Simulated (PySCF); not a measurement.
Rock-salt MgS: MP2 at its full settings (GTH-HF pseudopotentials, extrapolated in basis and k mesh) and at cheaper ones, in a cell of 2 atoms. The cheaper runs also treat the core differently: 6-31G* and STO-3G with all electrons, the GTH bases with GTH-PADE pseudopotentials.

```
level and setting                    lattice parameter a (Å)  bulk modulus B0 (GPa)
-----------------------------------  -----------------------  ---------------------
MP2 (PySCF)                                            5.169                   85.5
MP2/6-31G* (2×2×2 k mesh) (PySCF)                        ___                    ___
MP2/GTH-DZVP (2×2×2 k mesh) (PySCF)                    5.250                   80.4
MP2/GTH-SZV (2×2×2 k mesh) (PySCF)                     5.366                   75.4
MP2/STO-3G (Γ point alone) (PySCF)                     5.178                    194
```

Problem. Some entries are withheld; supply them.

Solution. 
- MP2/6-31G* (2×2×2 k mesh) (PySCF), lattice parameter a (Å): 5.205
- MP2/6-31G* (2×2×2 k mesh) (PySCF), bulk modulus B0 (GPa): 91.6

Largest shifts from the full settings: lattice constant a +3.81 % (MP2/GTH-SZV (2×2×2 k mesh)), against a difference of -0.37 % of the full result from the reference 5.188 Å (measured, corrected for zero-point motion; as tabulated in Goldzak et al. (2022), arXiv:2208.04865); bulk modulus +127 % (MP2/STO-3G (Γ point alone)), against a difference of +5.6 % of the full result from the reference 81 GPa (measured, corrected for zero-point motion; as tabulated in Goldzak et al. (2022), arXiv:2208.04865).

Run with cheap settings on purpose, which may leave them unconverged: MP2/6-31G* (2×2×2 k mesh), MP2/GTH-DZVP (2×2×2 k mesh), MP2/GTH-SZV (2×2×2 k mesh), MP2/STO-3G (Γ point alone).
